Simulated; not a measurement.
System: cubic perovskite KTaO3. Method: PBE (plane waves, PAW).

Numerical settings: plane-wave cutoff 520 eV, 6×6×6 k mesh, scalar-relativistic PAW data made under PBE.

Computed at the level's own relaxed cell.

```yaml
crystal:
  lattice:
    - [4.02453, 0.00000, 0.00000]
    - [0.00000, 4.02453, 0.00000]
    - [0.00000, 0.00000, 4.02453]
  atoms:
    - { symbol: K, position: [0.00000, 0.00000, 0.00000] }
    - { symbol: Ta, position: [0.50000, 0.50000, 0.50000] }
    - { symbol: O, position: [0.50000, 0.00000, 0.50000] }
    - { symbol: O, position: [0.00000, 0.50000, 0.50000] }
    - { symbol: O, position: [0.50000, 0.50000, 0.00000] }
```

**Question.** Give the elastic tensor (Voigt notation, GPa, ions relaxed, in the Cartesian axes of the cell as printed).

**Answer.** 
```
  414.1    75.0    75.0     0.0     0.0     0.0
   75.0   414.1    75.0     0.0     0.0     0.0
   75.0    75.0   414.1     0.0     0.0     0.0
    0.0     0.0     0.0    98.3     0.0     0.0
    0.0     0.0     0.0     0.0    98.3     0.0
    0.0     0.0     0.0     0.0     0.0    98.3
```

Measured, for comparison: elastic constant C11 431 GPa, elastic constant C12 103 GPa, elastic constant C44 109 GPa (temperature not stated, no zero-point or thermal correction; as tabulated in arXiv:2111.11352). Computed less measured: elastic constant C11 -3.9 %, elastic constant C12 -27 %, elastic constant C44 -10 %.

Note: the relaxation could not lower the start's symmetry, so the cell can be a saddle point above a distorted one.

Spin–orbit coupling is not included.

Computed values are for the static lattice.
